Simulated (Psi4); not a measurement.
Psi4 input (wB97X-D/6-31G*):

```
memory 1500 MB

molecule {
1 2
C    -0.00000000    0.00000000   -0.00000000
H     0.62054657    0.62688914    0.63896175
H    -0.64285838   -0.62489528    0.61852983
H     0.63693263   -0.63278043   -0.61664082
H    -0.61462083    0.63078657   -0.64085076
symmetry c1
no_reorient
no_com
}

set {
  basis 6-31G*
  reference uks
  scf_type pk
  dft_radial_points 99
  dft_spherical_points 590
  e_convergence 1e-8
  d_convergence 1e-7
  maxiter 150
}

e = energy('wb97x-d')
print_out(f'\nFINAL {e:.10f} DIPOLE {variable("CURRENT DIPOLE")[0]:.6f} {variable("CURRENT DIPOLE")[1]:.6f} {variable("CURRENT DIPOLE")[2]:.6f}\n')
```

Output:

```
   => Loading Basis Set <=

    Name: 6-31G*
    Role: ORBITAL
    Keyword: BASIS
    atoms 1   entry C          line   111 file 6-31gs.gbs
    atoms 2-5 entry H          line    44 file 6-31gs.gbs

   => WB97X-D: Empirical Dispersion <=

    Chai and Head-Gordon Dispersion Correction
    Chai, J.-D.; Head-Gordon, M. (2010), J. Chem. Phys., 132: 6615-6620

        s6 =       1.000000

         ---------------------------------------------------------
                                   SCF
               by Justin Turney, Rob Parrish, Andy Simmonett
                          and Daniel G. A. Smith
                              UKS Reference
         ---------------------------------------------------------

  ==> Geometry <==

    Molecular point group: c1
    Full point group: Td

    Geometry (in Angstrom), charge = 1, multiplicity = 2:

       Center              X                  Y                   Z               Mass
    ------------   -----------------  -----------------  -----------------  -----------------
         C            0.000000000000     0.000000000000     0.000000000000    12.000000000000
         H            0.620546570000     0.626889140000     0.638961750000     1.007825032230
         H           -0.642858380000    -0.624895280000     0.618529830000     1.007825032230
         H            0.636932630000    -0.632780430000    -0.616640820000     1.007825032230
         H           -0.614620830000     0.630786570000    -0.640850760000     1.007825032230

  Running in c1 symmetry.

  Rotational constants: A =      5.28729  B =      5.28729  C =      5.28729 [cm^-1]
  Rotational constants: A = 158509.06225  B = 158509.06162  C = 158509.06124 [MHz]
  Nuclear repulsion =   13.445350738673666

  Charge       = 1
  Multiplicity = 2
  Electrons    = 9
  Nalpha       = 5
  Nbeta        = 4

  ==> Algorithm <==

  SCF Algorithm Type is PK.
  DIIS enabled.
  MOM disabled.
  Fractional occupation disabled.
  Guess Type is SAD.
  Energy threshold   = 1.00e-08
  Density threshold  = 1.00e-07
  Integral threshold = 1.00e-12

  ==> Primary Basis <==

  Basis Set: 6-31G*
    Blend: 6-31G*
    Number of shells: 14
    Number of basis functions: 23
    Number of Cartesian functions: 23
    Spherical Harmonics?: false
    Max angular momentum: 2

  ==> DFT Potential <==

   => LibXC <=

    Version 7.1.2
    S. Lehtola, C. Steigemann, M. J. T. Oliveira, and M. A. L. Marques,  SoftwareX 7, 1–5 (2018) (10.1016/j.softx.2017.11.002)

   => Composite Functional: WB97X-D <=

    wB97X-D Hyb-GGA Exchange-Correlation Functional

    J.-D. Chai and M. Head-Gordon,  Phys. Chem. Chem. Phys. 10, 6615–6620 (2008) (10.1039/B810189B)

    Deriv               =              1
    GGA                 =           TRUE
    Meta                =          FALSE

    Exchange Hybrid     =           TRUE
    MP2 Hybrid          =          FALSE

   => Exchange-Correlation Functionals <=

    1.0000   wB97X-D range-separated functional

   => Exact (HF) Exchange <=

    0.7780            HF,LR [omega = 0.2000]
    0.2220               HF

   => LibXC Density Thresholds  <==

    XC_HYB_GGA_XC_WB97X_D:  1.00E-14

   => Molecular Quadrature <=

    Radial Scheme          =       TREUTLER
    Pruning Scheme         =           NONE
    Nuclear Scheme         =       TREUTLER

    Blocking Scheme        =         OCTREE
    BS radius alpha        =              1
    Pruning alpha          =              1
    Radial Points          =             99
    Spherical Points       =            590
    Total Points           =         279992
    Total Blocks           =           2093
    Max Points             =            256
    Max Functions          =             23
    Weights Tolerance      =       1.00E-15

  ==> Integral Setup <==

  Using in-core PK algorithm.
   Calculation information:
      Number of atoms:                   5
      Number of AO shells:              14
      Number of primitives:             31
      Number of atomic orbitals:        23
      Number of basis functions:        23

      Integral cutoff                 1.00e-12
      Number of threads:                 1

  Performing in-core PK
  Using 114678 doubles for integral storage.
  We computed 5565 shell quartets total.
  Whereas there are 5565 unique shell quartets.

  Computing range-separated integrals for PK
  We computed 5565 wK shell quartets total.
  Whereas there are 5565 wK unique shell quartets.

  ==> DiskJK: Disk-Based J/K Matrices <==

    J tasked:                  Yes
    K tasked:                  Yes
    wK tasked:                 Yes
    Omega:               2.000E-01
    Schwarz Cutoff:          1E-12


  Cached 100.0% of DFT collocation blocks in 0.186 [GiB].

  Minimum eigenvalue in the overlap matrix is 1.7723974522E-02.
  Reciprocal condition number of the overlap matrix is 3.1537899757E-03.
    Using symmetric orthogonalization.

  ==> Pre-Iterations <==

  SCF Guess: Superposition of Atomic Densities via on-the-fly atomic UHF (no occupation information).

   -------------------------
    Irrep   Nso     Nmo
   -------------------------
     A         23      23
   -------------------------
    Total      23      23
   -------------------------

  ==> Iterations <==

                        Total Energy        Delta E     RMS |[F,P]|

   @UKS iter SAD:   -40.01995342025553   -4.00200e+01   0.00000e+00
   @UKS iter   1:   -39.95928513705543    6.06683e-02   7.82769e-03 ADIIS/DIIS
   @UKS iter   2:   -39.97764554013247   -1.83604e-02   2.76025e-03 ADIIS/DIIS
   @UKS iter   3:   -39.97971121529166   -2.06568e-03   8.33700e-04 ADIIS/DIIS
   @UKS iter   4:   -39.98002174748962   -3.10532e-04   1.95533e-04 ADIIS/DIIS
   @UKS iter   5:   -39.98014673963856   -1.24992e-04   1.83466e-04 ADIIS/DIIS
   @UKS iter   6:   -39.98023311873235   -8.63791e-05   1.76197e-04 ADIIS/DIIS
   @UKS iter   7:   -39.98056385398413   -3.30735e-04   1.58911e-04 ADIIS/DIIS
   @UKS iter   8:   -39.98123487242241   -6.71018e-04   1.92597e-04 ADIIS/DIIS
   @UKS iter   9:   -39.98122587437751    8.99804e-06   1.49976e-04 ADIIS/DIIS
   @UKS iter  10:   -39.98127828219462   -5.24078e-05   7.76360e-05 DIIS
   @UKS iter  11:   -39.98128121131022   -2.92912e-06   9.30866e-06 DIIS
   @UKS iter  12:   -39.98128133192215   -1.20612e-07   3.05443e-06 DIIS
   @UKS iter  13:   -39.98128133911451   -7.19236e-09   2.11031e-06 DIIS
   @UKS iter  14:   -39.98128134430581   -5.19130e-09   6.66008e-07 DIIS
   @UKS iter  15:   -39.98128134713013   -2.82432e-09   6.29500e-07 DIIS
   @UKS iter  16:   -39.98128135071196   -3.58183e-09   4.45636e-07 DIIS
   @UKS iter  17:   -39.98128135488288   -4.17092e-09   3.32639e-07 DIIS
   @UKS iter  18:   -39.98128135499391   -1.11029e-10   9.83736e-09 DIIS
  Energy and wave function converged.

  ==> Post-Iterations <==

   Electrons on quadrature grid:
      Nalpha   =    4.9999999853 ; deviation = -1.471e-08
      Nbeta    =    4.0000000258 ; deviation = 2.576e-08
      Ntotal   =    9.0000000111 ; deviation = 1.105e-08

   @Spin Contamination Metric:   1.957478841E-03
   @S^2 Expected:                7.500000000E-01
   @S^2 Observed:                7.519574788E-01
   @S   Expected:                5.000000000E-01
   @S   Observed:                5.000000000E-01

    Orbital Energies [Eh]
    ---------------------

    Alpha Occupied:

       1A    -10.674737     2A     -1.188750     3A     -0.881707
       4A     -0.853519     5A     -0.853517

    Alpha Virtual:

       6A     -0.071451     7A     -0.046036     8A     -0.040331
       9A     -0.040331    10A      0.291297    11A      0.300859
      12A      0.300862    13A      0.644772    14A      0.651651
      15A      0.651654    16A      0.681367    17A      0.865051
      18A      1.307319    19A      1.349547    20A      1.931160
      21A      1.931167    22A      1.958072    23A      3.888377

    Beta Occupied:

       1A    -10.667785     2A     -1.133675     3A     -0.824656
       4A     -0.824655

    Beta Virtual:

       5A     -0.566778     6A     -0.060754     7A     -0.025833
       8A     -0.025833     9A     -0.017665    10A      0.310784
      11A      0.310789    12A      0.316715    13A      0.675190
      14A      0.675192    15A      0.686080    16A      0.715940
      17A      0.874917    18A      1.358116    19A      1.386167
      20A      1.971435    21A      1.977421    22A      1.977426
      23A      3.923014

    Final Occupation by Irrep:
              A
    DOCC [     4 ]
    SOCC [     1 ]
    NA   [     5 ]
    NB   [     4 ]

  @UKS Final Energy:   -39.98128135499391

   => Energetics <=

    Nuclear Repulsion Energy =             13.4453507386736657
    One-Electron Energy =                 -75.9923093811276829
    Two-Electron Energy =                  26.9609300772725078
    DFT Exchange-Correlation Energy =      -4.3948568787678042
    Empirical Dispersion Energy =          -0.0003959110445980
    VV10 Nonlocal Energy =                  0.0000000000000000
    Total Energy =                        -39.9812813549939108

  UHF NO Occupations:
  HONO-2 :    3  A 1.9996819
  HONO-1 :    4  A 1.9996579
  HONO-0 :    5  A 1.0000000
  LUNO+0 :    6  A 0.0003421
  LUNO+1 :    7  A 0.0003181
  LUNO+2 :    8  A 0.0003181
  LUNO+3 :    9  A 0.0000005

Computation Completed

Properties will be evaluated at   0.000000,   0.000000,   0.000000 [a0]

Properties computed using the SCF density matrix

 Multipole Moments:

 ------------------------------------------------------------------------------------
     Multipole            Electronic (a.u.)      Nuclear  (a.u.)        Total (a.u.)
 ------------------------------------------------------------------------------------

 L = 1.  Multiply by 2.5417464519 to convert [e a0] to [Debye]
 Dipole X            :         -0.0000022           -0.0000000           -0.0000023
 Dipole Y            :         -0.0000271            0.0000000           -0.0000271
 Dipole Z            :          0.0000198            0.0000000            0.0000198
 Magnitude           :                                                    0.0000336

 ------------------------------------------------------------------------------------

FINAL -39.9812813550 DIPOLE -0.000002 -0.000027 0.000020

*** Psi4 exiting successfully. Buy a developer a beer!
```

The dipole moment of an ion depends on the origin.

The geometry given is a B3LYP-D3(BJ)/def2-TZVP minimum of the species of charge 0 and multiplicity 1, not of this state.
